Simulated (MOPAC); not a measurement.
Input for MOPAC: PM7 on NO, 2S+1 = 2, a spin state set in the input, which need not be the lowest, a point of a bond scan (R = 1.088 Å).

```
PM7 1SCF PRECISE CHARGE=0 UHF MS=0.5 THREADS=1
NO

N      0.00000000 1     0.00000000 1     0.00000000 1
O      0.00000000 1     0.00000000 1     1.08846200 1
```

Program output:

```
*******************************************************************************
 **                                                                           **
 **                              MOPAC v23.2.5                                **
 **                                                                           **
 *******************************************************************************
 ** MOPAC's Digital Object Identifier: https://doi.org/10.5281/zenodo.6511958 **
 **                                                                           **
 ** Please cite the open-source release paper for use of this MOPAC version:  **
 ** J. E. Moussa and J. J. P. Stewart (2026)                                  **
 ** MOPAC: An open-source semiempirical molecular orbital program             **
 ** J. Open Source Softw., 11(119), 8025, https://doi.org/10.21105/joss.08025 **
 *******************************************************************************

                              PM7 CALCULATION RESULTS

 *******************************************************************************
 *  PM7        - The PM7 Hamiltonian to be used
 *  UHF        - UNRESTRICTED HARTREE-FOCK CALCULATION
 *
 *
 *
 *                 CHARGE ON SYSTEM = 0
 *
 *
 *
 *  MS=        - IN MECI, MAGNETIC COMPONENT OF SPIN =  0.5
 *  PRECISE    - TIGHTER CRITERIA TO BE USED
 *  1SCF       - DO 1 SCF AND THEN STOP
 *  THREADS=1  - MULTI-THREADING NOT USED
 *  T=         - A TIME OF 172800.0 SECONDS REQUESTED
 *  DUMP=N     - RESTART FILE WRITTEN EVERY 7200.0 SECONDS REQUESTED
 *******************************************************************************
PM7 1SCF PRECISE CHARGE=0 UHF MS=0.5 THREADS=1
 NO

   ATOM   CHEMICAL          X               Y               Z
  NUMBER   SYMBOL      (ANGSTROMS)     (ANGSTROMS)     (ANGSTROMS)

     1       N          0.00000000  *   0.00000000  *   0.00000000  *
     2       O          0.00000000  *   0.00000000  *   1.08846200  *



          CARTESIAN COORDINATES

    NO.       ATOM           X           Y           Z

     1         N          0.0000      0.0000      0.0000
     2         O          0.0000      0.0000      1.0885

 General Reference for PM7:
 "Optimization of Parameters for Semiempirical Methods VI: More Modifications to the
 NDDO Approximations and Re-optimization of Parameters", J. J. P. Stewart, J. Mol. Mod., 1:32, 19 (2013)
 https://link.springer.com/article/10.1007/s00894-012-1667-x

           Empirical Formula: N O  =     2 atoms



      MOLECULAR POINT GROUP   :   C*v


          UHF CALCULATION, NO. OF ALPHA ELECTRONS =    6
                           NO. OF BETA  ELECTRONS =    5

 -------------------------------------------------------------------------------
 PM7 1SCF PRECISE CHARGE=0 UHF MS=0.5 THREADS=1
 NO



     1SCF WAS SPECIFIED, SO BFGS WAS NOT USED
     SCF FIELD WAS ACHIEVED


                              PM7 CALCULATION
                                                       MOPAC v23.2.5 Linux




          FINAL HEAT OF FORMATION =         25.48387 KCAL/MOL =     106.62453 KJ/MOL


          COSMO AREA              =         51.77 SQUARE ANGSTROMS
          COSMO VOLUME            =         34.02 CUBIC ANGSTROMS

          IONIZATION POTENTIAL    =          9.592870 EV
          ALPHA SOMO LUMO (EV)    =         -9.593 -0.606
          BETA  SOMO LUMO (EV)    =        -14.398 -0.025
          NO. OF ALPHA ELECTRONS  =          6
          NO. OF BETA  ELECTRONS  =          5
          MOLECULAR WEIGHT        =         30.0061         POINT GROUP:  C*v

          MOLECULAR DIMENSIONS (Angstroms)

            Atom       Atom       Distance
            O     2    N     1     1.08846
            O     2    N     1     0.00000
            N     1    O     2     0.00000


          SCF CALCULATIONS        =          1





   ATOM   CHEMICAL          X               Y               Z
  NUMBER   SYMBOL      (ANGSTROMS)     (ANGSTROMS)     (ANGSTROMS)

     1       N          0.00000000  *   0.00000000  *   0.00000000  *
     2       O          0.00000000  *   0.00000000  *   1.08846200  *

                             CARTESIAN COORDINATES

   1    N        0.000000000     0.000000000     0.000000000
   2    O        0.000000000     0.000000000     1.088462000


           Empirical Formula: N O  =     2 atoms



      MOLECULAR POINT GROUP   :   C*v


          ALPHA EIGENVALUES
 -39.71774 -26.58674 -17.95285 -17.60758 -15.20798  -9.59287  -0.60609   3.02900


           BETA EIGENVALUES
 -38.46506 -24.96090 -17.18287 -16.23917 -14.39823  -0.02476   1.02887   3.95673


              NET ATOMIC CHARGES AND DIPOLE CONTRIBUTIONS

  ATOM NO.   TYPE          CHARGE      No. of ELECS.   s-Pop       p-Pop
    1          N          -0.078001        5.0780     1.89217     3.18583
    2          O           0.078001        5.9220     1.88287     4.03913
 DIPOLE           X         Y         Z       TOTAL
 POINT-CHG.     0.000     0.000     0.408     0.408
 HYBRID         0.000    -0.000     0.727     0.727
 SUM            0.000    -0.000     1.135     1.135


          ATOMIC ORBITAL ELECTRON POPULATIONS

     Atom    s        px        py        pz
    1  N   1.89217   1.35370   0.77572   1.05641
    2  O   1.88287   1.64630   1.22428   1.16855


                    (SZ)    =    0.500000
                    (S**2)  =    0.751534


          ATOMIC ORBITAL SPIN POPULATIONS

    Atom   Total    s     px     py     pz
         Atomic
    1  N  0.6762  0.009  0.646  0.025 -0.004
    2  O  0.3238  0.010  0.354 -0.025 -0.015

 **********************
 *                    *
 * JOB ENDED NORMALLY *
 *                    *
 **********************




 == MOPAC DONE ==
```

The run finished.

Cost: about 0.020 core-seconds (a rough figure).
